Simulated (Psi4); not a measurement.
**TPSS/6-31G(d) (spherical functions) run of C4H5N ((Z)-2-Butenenitrile)**

What is the energy change on altering one bond length of C4H5N ((Z)-2-Butenenitrile) at TPSS/6-31G* (spherical functions)? 

The results are computed with Psi4 1.11.

**Measured values to compare with.**

From NIST CCCBDB, for the gas: dipole moment 4.08 D.

The results are compared with them further down.

## (1) The system as given

C4H5N has 10 atoms, charge 0, and is taken as a singlet. As SMILES, `C/C=C\C#N`. The coordinates come from a PBE0-D4/def2-TZVP relaxation.

Bond lengths: C1–C2 1.482 Å, C2–C3 1.335 Å, C3–C4 1.422 Å, C4–N5 1.153 Å, C1–H6 1.090 Å, C1–H7 1.094 Å, C1–H8 1.094 Å, C2–H9 1.087 Å, C3–H10 1.084 Å. Some angles: C1–C2–C3 125.9°, C2–C3–C4 122.8°, C3–C4–N5 179.4°, C1–C2–H9 117.0°, C3–C2–H9 117.1°, C2–C1–H6 112.1°, C2–C1–H7 110.3°, C2–C1–H8 110.3°, C2–C3–H10 121.1°, C4–C3–H10 116.1°.

## (2) The energy at TPSS/6-31G(d) (spherical functions)

Contents of c4h5n.json:

```json
{
 "schema_name": "qcschema_input",
 "schema_version": 1,
 "molecule": {
  "schema_name": "qcschema_molecule",
  "schema_version": 2,
  "symbols": ["C", "C", "C", "C", "N", "H", "H", "H", "H", "H"],
  "geometry": [-1.65228204, -1.70719748, 0.62245689, 0.94399379, -0.70067265, 0.9273264, 1.89036863, 1.32883651, -0.23419376, 0.46472145, 2.81353764, -1.96106329, -0.67189212, 4.0316551, -3.36418493, -2.7682598, -0.58541826, -0.69698769, -1.58931636, -3.66066407, -0.05351704, -2.62428157, -1.74879035, 2.4474032, 2.18896426, -1.70714079, 2.21326613, 3.81800266, 1.93581654, 0.09949408],
  "molecular_charge": 0,
  "molecular_multiplicity": 1,
  "fix_symmetry": "c1"
 },
 "driver": "energy",
 "model": {
  "method": "tpss",
  "basis": "6-31G*"
 },
 "keywords": {
  "puream": true,
  "e_convergence": 1e-09,
  "d_convergence": 1e-08,
  "scf_type": "pk",
  "dft_radial_points": 99,
  "dft_spherical_points": 590,
  "scf_properties": ["DIPOLE", "QUADRUPOLE", "WIBERG_LOWDIN_INDICES"]
 }
}
```

Launch:

```
$ psi4 --qcschema c4h5n.json -n 1 --memory 2200MB
```

stdout:

```text
[...]
  Running in c1 symmetry.
[...]
  Nuclear repulsion =  142.540530482370741
[...]
  Multiplicity = 1
[...]
  Nalpha       = 18
  Nbeta        = 18
[...]
    Number of basis functions: 80
[...]
   @RKS iter   1:  -209.83008008405872   -3.19344e-01   1.00960e-02 DIIS/ADIIS
[...]
   @RKS iter  13:  -210.18444175537914   -3.52429e-12   3.18901e-09 DIIS
[...]
    Orbital Energies [Eh]
    ---------------------
    Doubly Occupied:
       1A    -14.110407     2A    -10.035814     3A    -10.034402
       4A    -10.026701     5A    -10.008977     6A     -0.837423
       7A     -0.768560     8A     -0.676133     9A     -0.573638
      10A     -0.471698    11A     -0.441659    12A     -0.396953
      13A     -0.362693    14A     -0.351471    15A     -0.328546
      16A     -0.305395    17A     -0.291810    18A     -0.242045
[...]
  @RKS Final Energy:  -210.18444175537914
   => Energetics <=
    Nuclear Repulsion Energy =            142.5405304823707411
    One-Electron Energy =                -563.9943436307463571
    Two-Electron Energy =                 241.7576972487276805
    DFT Exchange-Correlation Energy =     -30.4883258557312082
    Empirical Dispersion Energy =           0.0000000000000000
    VV10 Nonlocal Energy =                  0.0000000000000000
    Total Energy =                       -210.1844417553791402
[...]
 Multipole Moments:
 ------------------------------------------------------------------------------------
     Multipole            Electronic (a.u.)      Nuclear  (a.u.)        Total (a.u.)
 ------------------------------------------------------------------------------------
 L = 1.  Multiply by 2.5417464519 to convert [e a0] to [Debye]
 Dipole X            :          1.3266420           -0.8290765            0.4975655
 Dipole Y            :          4.4100413           -5.5089214           -1.0988800
 Dipole Z            :         -2.8260371            3.8731559            1.0471187
 Magnitude           :                                                    1.5973623
 L = 2.  Multiply by 1.3450342976 to convert [e a0^2] to [Debye ang]
 Quadrupole XX       :       -103.9458074           83.5970125          -20.3487949
 Quadrupole XY       :        -26.9606543           28.8836220            1.9229677
[...]
```

The result, in JSON:

```text
{
 "driver": "energy",
 "model": {
  "method": "tpss",
  "basis": "6-31G*"
 },
 "success": true,
 "return_result": -210.18444175537914,
 "properties": {
  "calcinfo_nbasis": 80,
  "calcinfo_nmo": 80,
  "calcinfo_nalpha": 18,
  "calcinfo_nbeta": 18,
  "calcinfo_natom": 10,
  "nuclear_repulsion_energy": 142.54053048237074,
  "return_energy": -210.18444175537914,
  "scf_one_electron_energy": -563.9943436307464,
  "scf_two_electron_energy": 241.75769724872768,
  "scf_xc_energy": -30.48832585573121,
  "scf_dipole_moment": [0.49756551192834464, -1.0988800212596948, 1.047118721780194],
  "scf_total_energy": -210.18444175537914,
  "scf_iterations": 13
 }
}
```

It took 33 s on 1 thread of AMD EPYC 9R45 (Zen 5), shared host; peak memory 1.2 GiB.

## (3) The distorted shape: energy and gradient at TPSS/6-31G(d) (spherical functions)

Contents of c4h5n.py:

```python
import psi4

psi4.set_memory('2200 MB')
psi4.set_num_threads(1)
psi4.core.set_output_file('output.dat', False)

m = psi4.geometry("""
0 1
C     -0.93944711    -2.44955938     1.48590488
C      1.65682872    -1.44303455     1.79077440
C      2.60320356     0.58647461     0.62925423
C      0.46472145     2.81353764    -1.96106329
N     -0.67189212     4.03165510    -3.36418493
H     -2.05542487    -1.32778016     0.16646031
H     -0.87648143    -4.40302597     0.80993095
H     -1.91144664    -2.49115225     3.31085119
H      2.90179919    -2.44950269     3.07671413
H      4.53083759     1.19345464     0.96294207
units au
symmetry c1
""")

options = {'basis': '6-31G*', 'puream': True, 'e_convergence': 1e-09, 'd_convergence': 1e-08, 'scf_type': 'pk', 'dft_radial_points': 99, 'dft_spherical_points': 590}
psi4.set_options(options)

energy_value, wavefunction = psi4.gradient("tpss", molecule=m, return_wfn=True)
psi4.oeprop(wavefunction, "LOWDIN_CHARGES", "QUADRUPOLE", "MULLIKEN_CHARGES")
print('gradient / Eh bohr^-1')
print(energy_value.np.round(6))
print(f'energy = {wavefunction.energy():.10f} Eh')
for k, v in sorted(psi4.core.scalar_variables().items()):
    print(f'{k:45s} {v:18.10f}')
```

Launch:

```
$ python c4h5n.py
```

output.dat:

```text
[...]
  Running in c1 symmetry.
[...]
  Nuclear repulsion =  130.496292246867768
[...]
  Multiplicity = 1
[...]
  Nalpha       = 18
  Nbeta        = 18
[...]
    Number of basis functions: 80
[...]
   @RKS iter   1:  -209.67368911258527   -5.82876e-01   1.10738e-02 DIIS/ADIIS
[...]
   @RKS iter  14:  -210.08046081974393   -4.26326e-13   1.34311e-09 DIIS
[...]
    Orbital Energies [Eh]
    ---------------------
    Doubly Occupied:
       1A    -14.106361     2A    -10.086192     3A    -10.045227
       4A    -10.035782     5A    -10.014694     6A     -0.822406
       7A     -0.766809     8A     -0.663767     9A     -0.531946
      10A     -0.465689    11A     -0.403220    12A     -0.399790
      13A     -0.365650    14A     -0.361951    15A     -0.292109
      16A     -0.291796    17A     -0.288513    18A     -0.262285
[...]
  @RKS Final Energy:  -210.08046081974393
   => Energetics <=
    Nuclear Repulsion Energy =            130.4962922468677675
    One-Electron Energy =                -539.9416888919849953
    Two-Electron Energy =                 229.6658989454321897
    DFT Exchange-Correlation Energy =     -30.3009631200588849
    Empirical Dispersion Energy =           0.0000000000000000
    VV10 Nonlocal Energy =                  0.0000000000000000
    Total Energy =                       -210.0804608197439336
[...]
  -Total Gradient:
     Atom            X                  Y                   Z
    ------   -----------------  -----------------  -----------------
       1        0.008177988832     0.006924425837    -0.001914673878
       2        0.014114965698    -0.019409102303     0.020699320822
       3        0.023729127226    -0.017794384042     0.023446398167
       4       -0.072173002662     0.076894331762    -0.088749024675
       5        0.028079402298    -0.029898538478     0.034514621128
       6        0.000314968759    -0.002895882645     0.002346327652
       7        0.000399821840     0.003906335105     0.001559107711
       8        0.002462706067     0.000089317108    -0.003426995555
       9       -0.006765148290    -0.000862140435    -0.002140379548
      10        0.001673564629    -0.016949999880     0.013667923835
[...]
 Multipole Moments:
 ------------------------------------------------------------------------------------
     Multipole            Electronic (a.u.)      Nuclear  (a.u.)        Total (a.u.)
 ------------------------------------------------------------------------------------
 L = 1.  Multiply by 2.5417464519 to convert [e a0] to [Debye]
 Dipole X            :          0.8684054           -0.1426118            0.7257936
 Dipole Y            :          4.8339144           -6.2238207           -1.3899063
 Dipole Z            :         -3.3402628            4.7046619            1.3643991
 Magnitude           :                                                    2.0785093
 L = 2.  Multiply by 1.3450342976 to convert [e a0^2] to [Debye ang]
 Quadrupole XX       :       -112.8169251           92.6924975          -20.1244276
 Quadrupole XY       :          3.7919203           -1.8535924            1.9383279
[...]
  Mulliken Charges: (a.u.)
   Center  Symbol    Alpha    Beta     Spin     Total
       1     C     3.25701  3.25701  0.00000 -0.51402
       2     C     3.03813  3.03813  0.00000 -0.07626
       3     C     3.08151  3.08151  0.00000 -0.16302
       4     C     2.93464  2.93464  0.00000  0.13073
       5     N     3.67189  3.67189  0.00000 -0.34377
       6     H     0.39834  0.39834  0.00000  0.20333
       7     H     0.40908  0.40908  0.00000  0.18183
       8     H     0.40910  0.40910  0.00000  0.18181
       9     H     0.40232  0.40232  0.00000  0.19536
      10     H     0.39799  0.39799  0.00000  0.20403
[...]
```

Standard output:

```text
gradient / Eh bohr^-1
[[ 8.1780e-03  6.9240e-03 -1.9150e-03]
 [ 1.4115e-02 -1.9409e-02  2.0699e-02]
 [ 2.3729e-02 -1.7794e-02  2.3446e-02]
 [-7.2173e-02  7.6894e-02 -8.8749e-02]
 [ 2.8079e-02 -2.9899e-02  3.4515e-02]
 [ 3.1500e-04 -2.8960e-03  2.3460e-03]
 [ 4.0000e-04  3.9060e-03  1.5590e-03]
 [ 2.4630e-03  8.9000e-05 -3.4270e-03]
 [-6.7650e-03 -8.6200e-04 -2.1400e-03]
 [ 1.6740e-03 -1.6950e-02  1.3668e-02]]
energy = -210.0804608197 Eh
CURRENT ENERGY                                   -210.0804608197
CURRENT REFERENCE ENERGY                         -210.0804608197
DD SOLVATION ENERGY                                 0.0000000000
DFT FUNCTIONAL TOTAL ENERGY                      -210.0804608197
DFT TOTAL ENERGY                                 -210.0804608197
DFT VV10 ENERGY                                     0.0000000000
DFT XC ENERGY                                     -30.3009631201
GRID ELECTRONS ALPHA                               18.0000000936
GRID ELECTRONS BETA                                18.0000000936
GRID ELECTRONS TOTAL                               36.0000001871
NUCLEAR REPULSION ENERGY                          130.4962922469
ONE-ELECTRON ENERGY                              -539.9416888920
PCM POLARIZATION ENERGY                             0.0000000000
PE ENERGY                                           0.0000000000
SCF ITERATION ENERGY                             -210.0804608197
SCF ITERATIONS                                     14.0000000000
SCF TOTAL ENERGY                                 -210.0804608197
TWO-ELECTRON ENERGY                               229.6658989454
XC GRID RADIAL POINTS                              99.0000000000
XC GRID SPHERICAL POINTS                          590.0000000000
XC GRID TOTAL POINTS                           547179.0000000000
```

It took 37 s on 1 thread of AMD EPYC 9R45 (Zen 5), shared host; peak memory 1.6 GiB.

## (4) What came out

Level: TPSS/6-31G* (spherical functions).

```
                                                         quantity          value
                                        first shape: total energy  -210.18444 Eh
                                       first shape: dipole moment         4.06 D
                                         first shape: HOMO energy       -6.59 eV
                                         first shape: LUMO energy       -1.79 eV
                                       first shape: HOMO–LUMO gap        4.79 eV
                                    distorted shape: total energy  -210.08046 Eh
                                   distorted shape: dipole moment         5.28 D
                                     distorted shape: HOMO energy       -7.14 eV
                                     distorted shape: LUMO energy       -2.93 eV
                                   distorted shape: HOMO–LUMO gap        4.20 eV
                        distorted shape: largest force on an atom     7.088 eV/Å
energy change with the C3–C4 bond stretched from 1.422 to 2.133 Å       2.829 eV
```

In words: With the C3–C4 bond stretched from 1.422 to 2.133 Å the energy rises by 2.83 eV (65 kcal/mol). The first shape isn't relaxed at this level, so the change isn't measured from a minimum. Experiment gives 4.08 D for the dipole moment (NIST CCCBDB), so the computed value is 0.02 D (0.5 %) too low.
